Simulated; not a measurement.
# AlBH2 (triplet): one geometry, many settings at scale of all distances = 1.743, part 2 of 2

Gaussian basis; the settings change from run to run.

**7. BCCD(T)/6-31G**

File in.yaml:

```yaml
crystal:
  periodic: [false, false, false]
  atoms:
    - {symbol: B, position_ang: [0.000000, 0.000000, 2.385969]}
    - {symbol: Al, position_ang: [0.000000, 0.000000, -1.201608]}
    - {symbol: H, position_ang: [0.000000, 1.878278, 3.287166]}
    - {symbol: H, position_ang: [0.000000, -1.878278, 3.287166]}
basis:
  gaussian: {orbitals: 6-31G}
magnetization: {spin_polarized: true, initial_magnetization: 2}
hamiltonian: {xc: {name: PBE}}
correlation: {method: bccd_t, electrons: outside_noble_gas}
scf: {lower_state_search: light}
output: {forces: true}
```

Command:

```
$ dft run in.yaml --threads 1 --pin off --events-out ev --progress --plain --max-ram 2393MiB
```

Standard output (excerpt; [...] marks lines left out):

```text
Functional definition: PBE
  name "PBE"
  cite "Perdew, Burke & Ernzerhof, Phys. Rev. Lett. 77, 3865 (1996) doi:10.1103/PhysRevLett.77.3865"
  parent pbe
[...]
328 factors; integrals over basis functions are off by at most 1.7e-4 eV
[...]
mean field -7290.28745763 eV, -267.9131225335 hartree, gradient 2.7e-6 eV, S^2 2.013367; 16 other end points of the search recorded, 0 dependent functions left out
6 core orbitals not correlated: weight in the atoms' cores, before any rotation towards them, 1.000 or more for the frozen orbitals, at most 0.000 for the correlated occupied ones
reference -7274.57835245 eV, -267.3358235663 hartree; 5, 3 occupied and 15, 17 virtual orbitals, 328 factors
second order -2.76611158 eV of doubles, -0.54738745 eV of singles
cycle   1  -3.64424479 eV  change   -9.0e-1 eV  update   1.3e-1
[...]
cycle  31  -4.63436010 eV  change    2.4e-8 eV  update   3.5e-8
perturbative correction -0.13673034 eV, -0.0050247474 hartree
WARN: these amplitudes may be one of several solutions (largest doubles amplitude 0.12, level shift 2.85 eV)
[...]
Total energy: -7279.34944289 eV, -267.5111579059 hartree
Atom 0 at     0.000000     0.000000     2.385969 Å, force     0.000000     0.000000     1.349494 eV/Å
Atom 1 at     0.000000     0.000000    -1.201608 Å, force     0.000000    -0.000000     0.225311 eV/Å
Atom 2 at     0.000000     1.878278     3.287166 Å, force    -0.000000    -1.783787    -0.787402 eV/Å
Atom 3 at     0.000000    -1.878278     3.287166 Å, force     0.000000     1.783787    -0.787402 eV/Å
Dipole moment:     0.000000     0.000001    -0.156346 e Å
```

Run time: 9.5 s. Hardware: 1 thread of Arm Neoverse V1, shared host.

From the report: ⟨S²⟩ of the determinant 2.013 (pure triplet: 2.00); correlation -4.7711 eV; largest double amplitude 0.12. The report flags that the cluster equations may have other roots.

**8. MRCISD+Q(2,7)/6-31G**

File in.yaml:

```yaml
crystal:
  periodic: [false, false, false]
  atoms:
    - {symbol: B, position_ang: [0.000000, 0.000000, 2.385969]}
    - {symbol: Al, position_ang: [0.000000, 0.000000, -1.201608]}
    - {symbol: H, position_ang: [0.000000, 1.878278, 3.287166]}
    - {symbol: H, position_ang: [0.000000, -1.878278, 3.287166]}
basis:
  gaussian: {orbitals: 6-31G}
magnetization: {spin_polarized: false, initial_magnetization: 2}
correlation: {method: fic_mrcisd_q, electrons: outside_noble_gas, active_space: {window: {electrons: 2, orbitals: 7}, states: [{multiplicity: 3, weights: [1, 1, 0.5]}], root: 1}}
```

The command is unchanged.

Standard output (excerpt; [...] marks lines left out):

```text
Functional definition: HF
  name "HF"
  cite "Fock, Z. Phys. 61, 126 (1930) doi:10.1007/BF01340294"
  parent pbe
[...]
555 factors; integrals over basis functions are off by at most 1.4e-7 eV
[...]
mean field -7275.55944843 eV, -267.3718781785 hartree, gradient 3.1e-6 eV, S^2 2.000000; 19 other end points of the search recorded, 0 dependent functions left out
[...]
reference -7275.34397218 eV, -267.3639595725 hartree; 11, 9 occupied and 15, 17 virtual orbitals, 555 factors
state -7275.56095461 eV, -267.3719335294 hartree
state -7275.55685252 eV, -267.3717827806 hartree
state -7275.43260992 eV, -267.3672169493 hartree
contracted CI cycle   1: correlation 0.00000000 eV, 0.0000000000 hartree, residual 8.53e0 eV
contracted CI cycle   2: correlation -2.72619685 eV, -0.1001858864 hartree, residual 3.08e0 eV
contracted CI cycle   3: correlation -3.06550298 eV, -0.1126551566 hartree, residual 1.18e0 eV
[...]
contracted CI cycle   9: correlation -3.52234986 eV, -0.1294439698 hartree, residual 6.62e-3 eV
contracted CI cycle  10: correlation -3.52235144 eV, -0.1294440279 hartree, residual 3.04e-3 eV
contracted CI cycle  11: correlation -3.52235172 eV, -0.1294440383 hartree, residual 1.25e-3 eV
contracted CI cycle  12: correlation -3.52235177 eV, -0.1294440400 hartree, residual 4.81e-4 eV
contracted CI cycle  13: correlation -3.52235178 eV, -0.1294440402 hartree, residual 2.00e-4 eV
state -7275.15609920 eV, -267.3570553677 hartree; corrected -7279.39721607 eV, -267.5129135380 hartree
state -7275.36606654 eV, -267.3647715250 hartree; corrected -7279.57788167 eV, -267.5195528763 hartree
state -7275.28586061 eV, -267.3618240115 hartree; corrected -7279.49845509 eV, -267.5166340032 hartree
state -7275.15609920 eV, -267.3570553677 hartree; corrected -7279.39721607 eV, -267.5129135380 hartree
WARN: the results are in doubt because another end's mean lies 0.242 eV lower, and its corrected mean 0.195 eV higher
Total energy: -7279.49845509 eV, -267.5166340032 hartree
In doubt: another end's mean lies 0.242 eV lower, and its corrected mean 0.195 eV higher
```

Run time: 8.5 s. Hardware: 1 thread of Arm Neoverse V1, shared host.

From the report: The program marks this result as in doubt; its last lines say why.

**9. CCSD(T) on ROHF/6-31G**

in.yaml: that of step 8 with these lines changed.

```diff
@@ -10,2 +10,3 @@
 magnetization: {spin_polarized: false, initial_magnetization: 2}
-correlation: {method: fic_mrcisd_q, electrons: outside_noble_gas, active_space: {window: {electrons: 2, orbitals: 7}, states: [{multiplicity: 3, weights: [1, 1, 0.5]}], root: 1}}
+correlation: {method: ccsd_t, electrons: outside_noble_gas}
+scf: {lower_state_search: off}
```

Launched as before.

Standard output (excerpt; [...] marks lines left out):

```text
Functional definition: HF
  name "HF"
  cite "Fock, Z. Phys. 61, 126 (1930) doi:10.1007/BF01340294"
  parent pbe
[...]
328 factors; integrals over basis functions are off by at most 1.7e-4 eV
[...]
mean field -7275.34394904 eV, -267.3639587221 hartree, gradient 2.7e-6 eV, S^2 2.000000; 0 other end points of the search recorded, 0 dependent functions left out
6 core orbitals not correlated: weight in the atoms' cores, before any rotation towards them, 1.000 or more for the frozen orbitals, at most 0.000 for the correlated occupied ones
reference -7275.34394904 eV, -267.3639587221 hartree; 5, 3 occupied and 15, 17 virtual orbitals, 328 factors
second order -2.29200415 eV of doubles, -0.11912846 eV of singles
cycle   1  -3.22168017 eV  change   -8.0e-1 eV  update   1.2e-1
[...]
cycle  15  -3.93362981 eV  change    5.2e-7 eV  update   5.3e-6
perturbative correction -0.15143867 eV, -0.0055652684 hartree
Total energy: -7279.42901752 eV, -267.5140822198 hartree
Checks for a lower state left out: stability, starts, cluster_reference, orbital_swaps, neighbouring_geometries, increment
```

Run time: 0.42 s. Hardware: 1 thread of Arm Neoverse V1, shared host.

From the report: correlation -4.0851 eV; T1 0.046; largest double amplitude 0.13.

**10. BCCD on ROHF/cc-pVDZ**

in.yaml: that of step 9 with these lines changed.

```diff
@@ -8,5 +8,4 @@
 basis:
-  gaussian: {orbitals: 6-31G}
+  gaussian: {orbitals: cc-pVDZ}
 magnetization: {spin_polarized: false, initial_magnetization: 2}
-correlation: {method: ccsd_t, electrons: outside_noble_gas}
-scf: {lower_state_search: off}
+correlation: {method: bccd, electrons: outside_noble_gas}
```

Same command.

Standard output (excerpt; [...] marks lines left out):

```text
Functional definition: HF
  name "HF"
  cite "Fock, Z. Phys. 61, 126 (1930) doi:10.1007/BF01340294"
  parent pbe
[...]
403 factors; integrals over basis functions are off by at most 9.8e-4 eV
[...]
mean field -7276.30552845 eV, -267.3992961136 hartree, gradient 1.7e-8 eV, S^2 2.000000; 31 other end points of the search recorded, 0 dependent functions left out
[...]
determinant -7276.30552845 eV, -267.3992961136 hartree, with singles and doubles -7280.99129264 eV, -267.5714947714 hartree
determinant -7276.29417978 eV, -267.3988790576 hartree, with singles and doubles -7281.10957358 eV, -267.5758415158 hartree
determinant -7276.18406769 eV, -267.3948325128 hartree, with singles and doubles -7280.97724397 eV, -267.5709784922 hartree
determinant -7276.11124998 eV, -267.3921565113 hartree, with singles and doubles -7281.14705686 eV, -267.5772190008 hartree
[...]
determinant -7276.11124998 eV, -267.3921565113 hartree, with singles and doubles -7281.14705664 eV, -267.5772189928 hartree
determinant -7276.11124998 eV, -267.3921565113 hartree, with singles and doubles -7281.14769122 eV, -267.5772423132 hartree
unrestricted determinant -7277.25498761 eV, -267.4341880939 hartree, S^2 2.5656
6 core orbitals not correlated: weight in the atoms' cores, before any rotation towards them, 1.000 or more for the frozen orbitals, at most 0.000 for the correlated occupied ones
reference -7276.11124998 eV, -267.3921565113 hartree; 5, 3 occupied and 31, 33 virtual orbitals, 403 factors
second order -3.32908145 eV of doubles, -0.16920781 eV of singles
cycle   1  -5.05704900 eV  change   -2.1e-2 eV  update   1.8e-2
[...]
cycle  14  -5.05136331 eV  change    1.7e-6 eV  update   7.1e-6
WARN: the results are in doubt because among natural orbitals full CI differs from the method by -0.090 eV
Total energy: -7281.16261328 eV, -267.5777906889 hartree
In doubt: among natural orbitals full CI differs from the method by -0.090 eV
```

Run time: 15 s. Hardware: 1 thread of Arm Neoverse V1, shared host.

From the report: correlation -5.0514 eV; largest double amplitude 0.11. The program marks this result as in doubt; its last lines say why.

**11. All runs side by side**


```
                                                            level         correlated  functions  energy (eV)  from FCI (meV)    time
                             NEVPT2(2,5)/6-31G (relativity set) †  outside noble gas         26   -7288.7201                   6.5 s
NEVPT2(4,5)/6-31G (mean of several states, beside a point charge)            valence         26   -7277.7155                   1.4 s
                                               CASCI(2,8)/6-31G †                            26   -7275.5627          3955.6   1.1 s
                                              CCSDT on ROHF/6-31G  outside noble gas         26   -7279.5092             9.1   9.5 s
                             CCSD(T)/def2-SVP (on PBE orbitals) †            valence         42   -7278.0989                    11 s
                                BCCD(T)/6-31G (on PBE orbitals) †  outside noble gas         26   -7279.3494           168.8   9.5 s
             MRCISD+Q(2,7)/6-31G (excited root 1 of an average) †  outside noble gas         26   -7279.4985                   8.5 s
                                            CCSD(T) on ROHF/6-31G  outside noble gas         26   -7279.4290            89.3  0.42 s
                                           BCCD on ROHF/cc-pVDZ †  outside noble gas         42   -7281.1626                    15 s
```

**12. What came out**

This closing draws on all 2 parts.

```
quantity                          value
    runs                              9
quickest  CCSD(T) on ROHF/6-31G, 0.42 s
 slowest   BCCD on ROHF/cc-pVDZ †, 15 s
```

**Reading.** Total energies in different bases, with other cores or another treatment of relativity can't be set against each other. BCCD on ROHF/cc-pVDZ † took 36 times as long as CCSD(T) on ROHF/6-31G; the jobs differ in more than the method. Among the correlated runs with a miss given, it spans +9 to +169 meV. Hartree-Fock, CASSCF and CASCI lack dynamic correlation by design. Cores frozen from Kohn-Sham orbitals shift the total energy.
